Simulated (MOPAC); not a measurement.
A run for MOPAC: AM1 on CHN (SMILES C#N).

```
AM1 1SCF PRECISE CHARGE=0 THREADS=1
CHN

C     -0.45315343 1    -0.44648142 1     3.89856345 1
N     -0.15173478 1     0.15290890 1     4.82797251 1
H     -0.73008385 1    -0.99788362 1     3.02760775 1
```

It printed:

```
*******************************************************************************
 **                                                                           **
 **                              MOPAC v23.2.5                                **
 **                                                                           **
 *******************************************************************************
 ** MOPAC's Digital Object Identifier: https://doi.org/10.5281/zenodo.6511958 **
 **                                                                           **
 ** Please cite the open-source release paper for use of this MOPAC version:  **
 ** J. E. Moussa and J. J. P. Stewart (2026)                                  **
 ** MOPAC: An open-source semiempirical molecular orbital program             **
 ** J. Open Source Softw., 11(119), 8025, https://doi.org/10.21105/joss.08025 **
 *******************************************************************************

                              AM1 CALCULATION RESULTS

 *******************************************************************************
 *  AM1        - The AM1 Hamiltonian to be used
 *
 *
 *
 *                 CHARGE ON SYSTEM = 0
 *
 *
 *
 *  PRECISE    - TIGHTER CRITERIA TO BE USED
 *  1SCF       - DO 1 SCF AND THEN STOP
 *  THREADS=1  - MULTI-THREADING NOT USED
 *  T=         - A TIME OF 172800.0 SECONDS REQUESTED
 *  DUMP=N     - RESTART FILE WRITTEN EVERY 7200.0 SECONDS REQUESTED
 *******************************************************************************
AM1 1SCF PRECISE CHARGE=0 THREADS=1
 CHN

   ATOM   CHEMICAL          X               Y               Z
  NUMBER   SYMBOL      (ANGSTROMS)     (ANGSTROMS)     (ANGSTROMS)

     1       C         -0.45315343  *  -0.44648142  *   3.89856345  *
     2       N         -0.15173478  *   0.15290890  *   4.82797251  *
     3       H         -0.73008385  *  -0.99788362  *   3.02760775  *



          CARTESIAN COORDINATES

    NO.       ATOM           X           Y           Z

     1         C         -0.4532     -0.4465      3.8986
     2         N         -0.1517      0.1529      4.8280
     3         H         -0.7301     -0.9979      3.0276

  H: (AM1): M.J.S. DEWAR ET AL, J. AM. CHEM. SOC. 107 3902-3909 (1985)
  C: (AM1): M.J.S. DEWAR ET AL, J. AM. CHEM. SOC. 107 3902-3909 (1985)
  N: (AM1): M.J.S. DEWAR ET AL, J. AM. CHEM. SOC. 107 3902-3909 (1985)

           Empirical Formula: C H N  =     3 atoms



      MOLECULAR POINT GROUP   :   C*v


      RHF CALCULATION, NO. OF DOUBLY OCCUPIED LEVELS = 5


 -------------------------------------------------------------------------------
 AM1 1SCF PRECISE CHARGE=0 THREADS=1
 CHN



     1SCF WAS SPECIFIED, SO BFGS WAS NOT USED
     SCF FIELD WAS ACHIEVED


                              AM1 CALCULATION
                                                       MOPAC v23.2.5 Linux




          FINAL HEAT OF FORMATION =         31.32402 KCAL/MOL =     131.05969 KJ/MOL


          COSMO AREA              =         61.01 SQUARE ANGSTROMS
          COSMO VOLUME            =         43.62 CUBIC ANGSTROMS

          IONIZATION POTENTIAL    =         13.831424 EV
          HOMO LUMO ENERGIES (EV) =        -13.831  1.810
          NO. OF FILLED LEVELS    =          5
          MOLECULAR WEIGHT        =         27.0256         POINT GROUP:  C*v

          MOLECULAR DIMENSIONS (Angstroms)

            Atom       Atom       Distance
            H     3    N     2     2.21362
            C     1    H     3     0.00491
            C     1    H     3     0.00000


          SCF CALCULATIONS        =          1





   ATOM   CHEMICAL          X               Y               Z
  NUMBER   SYMBOL      (ANGSTROMS)     (ANGSTROMS)     (ANGSTROMS)

     1       C         -0.45315343  *  -0.44648142  *   3.89856345  *
     2       N         -0.15173478  *   0.15290890  *   4.82797251  *
     3       H         -0.73008385  *  -0.99788362  *   3.02760775  *

                             CARTESIAN COORDINATES

   1    C       -0.453153430    -0.446481420     3.898563450
   2    N       -0.151734780     0.152908900     4.827972510
   3    H       -0.730083850    -0.997883620     3.027607750


           Empirical Formula: C H N  =     3 atoms



      MOLECULAR POINT GROUP   :   C*v


                  EIGENVALUES
 -36.93529 -21.33455 -13.94948 -13.83218 -13.83142   1.81044   1.81070   3.07409
   6.45539


              NET ATOMIC CHARGES AND DIPOLE CONTRIBUTIONS

  ATOM NO.   TYPE          CHARGE      No. of ELECS.   s-Pop       p-Pop
    1          C          -0.189142        4.1891     1.31625     2.87289
    2          N          -0.046682        5.0467     1.81585     3.23084
    3          H           0.235824        0.7642     0.76418
 DIPOLE           X         Y         Z       TOTAL
 POINT-CHG.    -0.381    -0.759    -1.195     1.466
 HYBRID        -0.231    -0.459    -0.717     0.882
 SUM           -0.612    -1.218    -1.912     2.348


          ATOMIC ORBITAL ELECTRON POPULATIONS

     Atom    s        px        py        pz
    1  C   1.31625   0.95115   0.95595   0.96578
    2  N   1.81585   1.05566   1.07114   1.10403
    3  H   0.76418

 **********************
 *                    *
 * JOB ENDED NORMALLY *
 *                    *
 **********************




 == MOPAC DONE ==
```

The run finished.

Cost: roughly 0.03 core-seconds.
